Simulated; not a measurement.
With the unnamed program at the PBE level (PAW), AlN in the zinc blende structure (F-43m) relaxes to a = 4.403 Å. Al has 4 nearest neighbours from 1.91 Å (tetrahedral); N has 4 nearest neighbours from 1.91 Å (tetrahedral). Its formation energy from the elements is -1.34 eV/atom, with no fitted shifts.

The Kohn–Sham gap is 3.31 eV (indirect). The valence maximum lies at Γ and the conduction minimum at X (3 equivalent valleys). Electrons at the band edge weigh 0.33, 0.33, 0.53 mₑ (principal values).

An equation-of-state fit gives a bulk modulus of 193 GPa.

Measured, for comparison: gap (eV) 5.34 [temperature not stated; as given in Daiki Deguchi, Kazunori Sato, Hiori Kino et al., Japanese Journal of Applied Physics (2016), arXiv:1512.06930] against 3.31. The calculation is for a static lattice.

The PBE relaxation kept the symmetry of its start. The references are the lowest solids computed at this level, not always the standard phases (solids in place of the gases).

Potentials: the earlier of the program's two PAW sets.
